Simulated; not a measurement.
We consider antiferromagnetic bcc Cr, described by r²SCANh (plane waves, PAW).

Run with plane-wave cutoff 520 eV, 10×10×10 k mesh, Fermi–Dirac smearing 0.05 eV, spin-polarised with opposed moments, scalar-relativistic PAW data made under PBE.

Energies at three volumes about the minimum:

| V (Å³/atom) | E − E_lowest (meV/atom) |
|---|---|
| 13.443 | 2.99 |
| 13.787 | 0.00 |
| 13.951 | 0.65 |

### Question
Fit a parabola by hand: where is the minimum, and what is the bulk modulus?

### Answer
Slopes: (0.00 − 2.99)/(13.787 − 13.443) = -8.692 and (0.65 − 0.00)/(13.951 − 13.787) = 3.963 meV/Å³. Curvature E″ = 2 × (3.963 − (-8.692))/(13.951 − 13.443) = 49.823 meV/Å⁶. From the middle of the first interval, the slope vanishes at V0 = 13.6150 − (-8.692)/49.823 = 13.789 Å³/atom. B = V0 E″ = 13.789 × 49.823 meV/Å³ × 0.1602 GPa per meV/Å³ = 110 GPa. The full Birch–Murnaghan fit to all volumes gives V0 = 13.785 Å³/atom and B0 = 107 GPa.

Measured, for comparison: bulk modulus 194 GPa (corrected for temperature and zero-point phonon effects, our sources range from 174 to 205; as tabulated in Levämäki et al. (2014), arXiv:1402.3671); equilibrium volume per atom 11.91 Å³/atom (corrected for temperature and zero-point phonon effects; as tabulated in Levämäki et al. (2014), arXiv:1402.3671). Computed (rounded) less measured: bulk modulus not scored (sources differ), equilibrium volume per atom +15.8 %.

Note: the volume is over a tenth larger than the measured one, and the run ended in a state with large moments (about 3.0 μB per atom) and a small gap (0.06 eV on the k mesh), whereas real chromium is a metal with much smaller moments, so these values describe that state and not the real metal; the commensurate order stands in for chromium's spin-density wave, and the size of the moments varies much between levels; the collinear magnetic order is the start's and need not be the measured one.
